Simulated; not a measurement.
# NH₃S (triplet): from Hartree-Fock to the top rungs at distance N1–H4 along a hydrogen transfer = 1.102 Å, cc-pVDZ, part 2 of 2

Gaussian basis; cc-pVDZ, core rule «outside noble gas», up to 6 orbitals frozen.

## 7. CCSDT(Q) on ROHF

Contents of in.yaml:

```yaml
crystal:
  periodic: [false, false, false]
  atoms:
    - {symbol: N, position_ang: [-1.980865, -0.011611, -0.018071]}
    - {symbol: H, position_ang: [-2.278144, 0.956222, -0.018071]}
    - {symbol: H, position_ang: [-2.278144, -0.413910, 0.862188]}
    - {symbol: H, position_ang: [-0.878865, -0.011611, -0.018072]}
    - {symbol: S, position_ang: [1.036135, -0.011610, -0.018072]}
basis:
  gaussian: {orbitals: cc-pVDZ}
magnetization: {spin_polarized: false, initial_magnetization: 2}
correlation: {method: ccsdt_q, electrons: outside_noble_gas}
```

Command:

```sh
$ dft run in.yaml --threads 1 --pin off --events-out ev --progress --plain --max-ram 2393MiB
```

Log (excerpt; [...] marks lines left out):

```text
Functional definition: HF
  name "HF"
  cite "Fock, Z. Phys. 61, 126 (1930) doi:10.1007/BF01340294"
  parent pbe
[...]
893 factors; integrals over basis functions are off by at most 2.3e-7 eV
[...]
mean field -12344.79002848 eV, -453.6626659476 hartree, gradient 2.4e-6 eV, S^2 2.000000; 17 other end points of the search recorded, 0 dependent functions left out
[...]
determinant -12344.79002848 eV, -453.6626659476 hartree, with singles and doubles -12353.45505399 eV, -453.9810997617 hartree
determinant -12344.76513569 eV, -453.6617511543 hartree, with singles and doubles -12353.42623942 eV, -453.9800408458 hartree
determinant -12344.66495415 eV, -453.6580695505 hartree, with singles and doubles -12353.28612738 eV, -453.9748918230 hartree
determinant -12341.79593302 eV, -453.5526349688 hartree, with singles and doubles -12351.07750060 eV, -453.8937262860 hartree
determinant -12341.61945191 eV, -453.5461494075 hartree, with singles and doubles -12350.93956872 eV, -453.8886573828 hartree
determinant -12344.79002848 eV, -453.6626659476 hartree, with singles and doubles -12353.45531047 eV, -453.9811091871 hartree
determinant -12344.76513569 eV, -453.6617511543 hartree, with singles and doubles -12353.42779434 eV, -453.9800979878 hartree
determinant -12344.66495415 eV, -453.6580695505 hartree, with singles and doubles -12353.28441276 eV, -453.9748288121 hartree
[...]
6 core orbitals not correlated: weight in the atoms' cores, before any rotation towards them, 1.000 or more for the frozen orbitals, at most 0.000 for the correlated occupied ones
reference -12344.79002848 eV, -453.6626659476 hartree; 8, 6 occupied and 33, 35 virtual orbitals, 893 factors
second order -7.66706925 eV of doubles, -0.08246293 eV of singles
cycle   1  -8.40052269 eV  change   -6.5e-1 eV  update   6.6e-2
[...]
cycle  20  -8.85171356 eV  change   -5.3e-7 eV  update   4.9e-7
perturbative correction -0.01426052 eV, -0.0005240645 hartree
Total energy: -12353.65600257 eV, -453.9884844857 hartree
```

Run time: 58 s. Hardware: 1 thread of Arm Neoverse V2, shared host; peak memory 0.78 GiB.

From the report: correlation -8.8660 eV; T1 0.018; largest double amplitude 0.05.

## 8. CCSDT(Q) on UHF

Edit in.yaml of step 7 so:

```diff
@@ -10,3 +10,3 @@
   gaussian: {orbitals: cc-pVDZ}
-magnetization: {spin_polarized: false, initial_magnetization: 2}
+magnetization: {spin_polarized: true, initial_magnetization: 2}
 correlation: {method: ccsdt_q, electrons: outside_noble_gas}
```

Same command.

Log (excerpt; [...] marks lines left out):

```text
Functional definition: HF
  name "HF"
  cite "Fock, Z. Phys. 61, 126 (1930) doi:10.1007/BF01340294"
  parent pbe
[...]
893 factors; integrals over basis functions are off by at most 2.3e-7 eV
[...]
mean field -12344.92616419 eV, -453.6676688426 hartree, gradient 1.6e-8 eV, S^2 2.013135; 14 other end points of the search recorded, 0 dependent functions left out
determinant -12344.92616419 eV, -453.6676688426 hartree, with singles and doubles -12353.45824176 eV, -453.9812169098 hartree
determinant -12344.90078631 eV, -453.6667362227 hartree, with singles and doubles -12353.42986601 eV, -453.9801741203 hartree
determinant -12344.78648052 eV, -453.6625355625 hartree, with singles and doubles -12353.28948234 eV, -453.9750151157 hartree
determinant -12344.92616419 eV, -453.6676688426 hartree, with singles and doubles -12353.45844262 eV, -453.9812242914 hartree
determinant -12344.90078631 eV, -453.6667362227 hartree, with singles and doubles -12353.43084930 eV, -453.9802102555 hartree
determinant -12344.78648052 eV, -453.6625355625 hartree, with singles and doubles -12353.28749288 eV, -453.9749420045 hartree
6 core orbitals not correlated: weight in the atoms' cores, before any rotation towards them, 1.000 or more for the frozen orbitals, at most 0.000 for the correlated occupied ones
reference -12344.92616419 eV, -453.6676688426 hartree; 8, 6 occupied and 33, 35 virtual orbitals, 893 factors
second order -7.59099835 eV of doubles, -0.00000000 eV of singles
cycle   1  -8.25514917 eV  change   -6.6e-1 eV  update   6.7e-2
[...]
cycle  19  -8.71597232 eV  change   -1.2e-6 eV  update   7.8e-7
perturbative correction -0.01443497 eV, -0.0005304755 hartree
Total energy: -12353.65657149 eV, -453.9885053930 hartree
```

It took 48 s on 1 thread of Arm Neoverse V2, shared host; peak memory 0.58 GiB.

From the report: ⟨S²⟩ of the determinant 2.013 (pure triplet: 2.00); correlation -8.7304 eV; T1 0.013; largest double amplitude 0.05.

## 9. CASSCF and MRCISD+Q, 4 electrons in 4 orbitals

Edit in.yaml of step 8 so:

```diff
@@ -10,3 +10,3 @@
   gaussian: {orbitals: cc-pVDZ}
-magnetization: {spin_polarized: true, initial_magnetization: 2}
-correlation: {method: ccsdt_q, electrons: outside_noble_gas}
+magnetization: {spin_polarized: false, initial_magnetization: 2}
+correlation: {method: fic_mrcisd_q, electrons: outside_noble_gas, active_space: {window: {electrons: 4, orbitals: 4}}}
```

The command is unchanged.

Log (excerpt; [...] marks lines left out):

```text
Functional definition: HF
  name "HF"
  cite "Fock, Z. Phys. 61, 126 (1930) doi:10.1007/BF01340294"
  parent pbe
[...]
457 factors; integrals over basis functions are off by at most 1.7e-3 eV
[...]
mean field -12344.78997661 eV, -453.6626640414 hartree, gradient 2.3e-6 eV, S^2 2.000000; 15 other end points of the search recorded, 0 dependent functions left out
reference -12344.78997661 eV, -453.6626640414 hartree; 14, 12 occupied and 33, 35 virtual orbitals, 457 factors
state -12345.35916355 eV, -453.6835812756 hartree
contracted CI cycle   1: correlation 0.00000000 eV, 0.0000000000 hartree, residual 2.55e1 eV
contracted CI cycle   2: correlation -7.27290851 eV, -0.2672744580 hartree, residual 3.95e0 eV
contracted CI cycle   3: correlation -7.45302687 eV, -0.2738936857 hartree, residual 9.06e-1 eV
[...]
contracted CI cycle   3: correlation -7.73070428 eV, -0.2840981422 hartree, residual 8.58e-1 eV
contracted CI cycle   4: correlation -7.74156055 eV, -0.2844971028 hartree, residual 2.07e-1 eV
contracted CI cycle   5: correlation -7.74238145 eV, -0.2845272702 hartree, residual 7.41e-2 eV
contracted CI cycle   6: correlation -7.74249157 eV, -0.2845313173 hartree, residual 2.71e-2 eV
contracted CI cycle   7: correlation -7.74250934 eV, -0.2845319701 hartree, residual 1.16e-2 eV
contracted CI cycle   8: correlation -7.74251180 eV, -0.2845320605 hartree, residual 3.70e-3 eV
contracted CI cycle   9: correlation -7.74251204 eV, -0.2845320693 hartree, residual 1.07e-3 eV
contracted CI cycle  10: correlation -7.74251206 eV, -0.2845320700 hartree, residual 3.26e-4 eV
state -12344.99605040 eV, -453.6702371132 hartree; corrected -12353.54500217 eV, -453.9844052962 hartree
state -12345.35916355 eV, -453.6835812756 hartree; corrected -12353.57072683 eV, -453.9853506599 hartree
Total energy: -12353.57072683 eV, -453.9853506599 hartree
```

Wall time 4.3 s (1 thread of Arm Neoverse V2, shared host).

From the report: 36 determinants; active occupations 1.98, 1.00, 1.00, 0.02.

## 10. CASSCF and NEVPT2, 4 electrons in 4 orbitals

Edit in.yaml of step 9 so:

```diff
@@ -11,2 +11,2 @@
 magnetization: {spin_polarized: false, initial_magnetization: 2}
-correlation: {method: fic_mrcisd_q, electrons: outside_noble_gas, active_space: {window: {electrons: 4, orbitals: 4}}}
+correlation: {method: sc_nevpt2, electrons: outside_noble_gas, active_space: {window: {electrons: 4, orbitals: 4}}}
```

Same command.

Log (excerpt; [...] marks lines left out):

```text
Functional definition: HF
  name "HF"
  cite "Fock, Z. Phys. 61, 126 (1930) doi:10.1007/BF01340294"
  parent pbe
[...]
457 factors; integrals over basis functions are off by at most 1.7e-3 eV
[...]
mean field -12344.78997661 eV, -453.6626640414 hartree, gradient 2.3e-6 eV, S^2 2.000000; 15 other end points of the search recorded, 0 dependent functions left out
reference -12344.78997661 eV, -453.6626640414 hartree; 14, 12 occupied and 33, 35 virtual orbitals, 457 factors
state -12345.35916355 eV, -453.6835812756 hartree
state -12345.35916355 eV, -453.6835812756 hartree; corrected -12352.54195328 eV, -453.9475439293 hartree
state -12344.99605040 eV, -453.6702371132 hartree
state -12344.99605040 eV, -453.6702371132 hartree; corrected -12352.51170945 eV, -453.9464324893 hartree
state -12345.35916355 eV, -453.6835812756 hartree; corrected -12352.54195328 eV, -453.9475439293 hartree
Total energy: -12352.54195328 eV, -453.9475439293 hartree
```

Run time: 3.5 s. Hardware: 1 thread of Arm Neoverse V2, shared host.

From the report: 36 determinants; active occupations 1.98, 1.00, 1.00, 0.02.

## 11. CASSCF and NEVPT2, 14 electrons in 11 orbitals

Edit in.yaml of step 10 so:

```diff
@@ -11,2 +11,2 @@
 magnetization: {spin_polarized: false, initial_magnetization: 2}
-correlation: {method: sc_nevpt2, electrons: outside_noble_gas, active_space: {window: {electrons: 4, orbitals: 4}}}
+correlation: {method: sc_nevpt2, electrons: outside_noble_gas, active_space: {window: {electrons: 14, orbitals: 11}, shells: [{species: H, l: s, shell: 1}, {species: "N", l: s, shell: 2}, {species: "N", l: p, shell: 2}, {species: S, l: s, shell: 3}, {species: S, l: p, shell: 3}]}}
```

The command is unchanged.

Log (excerpt; [...] marks lines left out):

```text
Functional definition: HF
  name "HF"
  cite "Fock, Z. Phys. 61, 126 (1930) doi:10.1007/BF01340294"
  parent pbe
[...]
893 factors; integrals over basis functions are off by at most 2.3e-7 eV
[...]
mean field -12344.79002848 eV, -453.6626659476 hartree, gradient 2.4e-6 eV, S^2 2.000000; 15 other end points of the search recorded, 0 dependent functions left out
reference -12344.79002848 eV, -453.6626659476 hartree; 14, 12 occupied and 33, 35 virtual orbitals, 893 factors
state -12346.92833780 eV, -453.7412473657 hartree
state -12346.92833780 eV, -453.7412473657 hartree; corrected -12352.21155067 eV, -453.9354018576 hartree
Total energy: -12352.21155067 eV, -453.9354018576 hartree
Checks for a lower state left out: starts, orbital_swaps
```

It took 8.5 s on 1 thread of Arm Neoverse V2, shared host.

From the report: 54,692 determinants; active occupations 2.00, 2.00, 2.00, 1.98, 1.98, 1.97, 1.00, 1.00, 0.03, 0.02, 0.02.

## 12. Natural occupations

Natural occupations of the CASSCF valence state about the gap (report; correlated orbitals 4 to 11): 1.979, 1.978, 1.973, 1.002, 1.000, 0.027, 0.022, 0.022. The count of effectively unpaired electrons, Σ n²(2 − n)², is 2.01; a single determinant of this spin has 2.

## 13. Misses and costs

The yardstick is UCCSDT(Q), where the cluster series has nearly closed. Rows without a time come out of other runs: HF, MP2 and CCSD of CCSD(T), CCSDT of CCSDT(Q), CASSCF and MRCISD of the multireference runs. The times of RCCSD(T), UCCSD(T) include forces.

Differences are taken before rounding.

| method | energy from the lowest RHF (kJ/mol) | from UCCSDT(Q) (kJ/mol) | time |
| --- | --- | --- | --- |
| RHF | 0.0 | +855.5 |  |
| UHF | -13.1 | +842.4 |  |
| RMP2 | -747.7 | +107.8 |  |
| UMP2 | -745.6 | +109.9 |  |
| CISD | -765.6 | +89.8 | 4.3 s |
| RCCSD | -836.1 | +19.4 |  |
| UCCSD | -836.4 | +19.1 |  |
| RCCSD(T) | -852.3 | +3.2 | 29 s |
| UCCSD(T) | -852.4 | +3.1 | 29 s |
| BCCD(T) | -852.4 | +3.1 | 9 s |
| RCCSDT | -854.1 | +1.4 |  |
| UCCSDT | -854.1 | +1.4 |  |
| RCCSDT(Q) | -855.4 | +0.1 | 58 s |
| UCCSDT(Q) | -855.5 | 0 | 48 s |
| CASSCF pair | -54.9 | +800.6 |  |
| NEVPT2 pair | -748.0 | +107.5 | 3.5 s |
| MRCISD pair | -775.2 | +80.3 |  |
| MRCISD+Q pair | -847.2 | +8.3 | 4.3 s |
| CASSCF valence | -206.3 | +649.2 |  |
| NEVPT2 valence | -716.1 | +139.4 | 8.5 s |

Among the levels timed on like hardware and quicker than the yardstick, those that no quicker one beats, quickest first: NEVPT2 pair (3.5 s, +107.5 kJ/mol); CISD (4.3 s, +89.8 kJ/mol); MRCISD+Q pair (4.3 s, +8.3 kJ/mol); BCCD(T) (9 s, +3.1 kJ/mol); UCCSD(T) (29 s, +3.1 kJ/mol).

## 14. Summary of results

This closing draws on all 2 parts.

| quantity | value |
| --- | --- |
| UCCSDT(Q) below the RHF energy | -8.8666 eV |
| RMP2 from UCCSDT(Q) | +107.8 kJ/mol |
| UMP2 from UCCSDT(Q) | +109.9 kJ/mol |
| RCCSD from UCCSDT(Q) | +19.4 kJ/mol |
| RCCSD(T) from UCCSDT(Q) | +3.2 kJ/mol |
| UCCSD(T) from UCCSDT(Q) | +3.1 kJ/mol |
| RCCSDT(Q) from UCCSDT(Q) | +0.1 kJ/mol |
| NEVPT2 pair from UCCSDT(Q) | +107.5 kJ/mol |
| MRCISD+Q pair from UCCSDT(Q) | +8.3 kJ/mol |
| NEVPT2 valence from UCCSDT(Q) | +139.4 kJ/mol |
| levels within 1 kcal/mol (43 meV) | RCCSD(T), UCCSD(T), BCCD(T), RCCSDT, UCCSDT, RCCSDT(Q) |
| T1 diagnostic | 0.018 |
| effectively unpaired electrons | 2.01 |

What this shows: RCCSD(T) misses by +3.2 kJ/mol, 0.4 % of the correlation energy. One determinant dominates. Of the multireference levels listed MRCISD+Q pair comes nearest in total energy (+8.3 kJ/mol), which doesn't show that its space is the better one. These misses are within one basis, not against nature; the frozen cores of restricted and unrestricted runs differ, which can shift their rows.

UCCSD(T) reaches 3.1 kJ/mol from the reference in 29 s, where UCCSDT(Q) took 48 s; the quickest level in the cost chart, NEVPT2 pair, takes 3.5 s and misses by 107.5 kJ/mol.
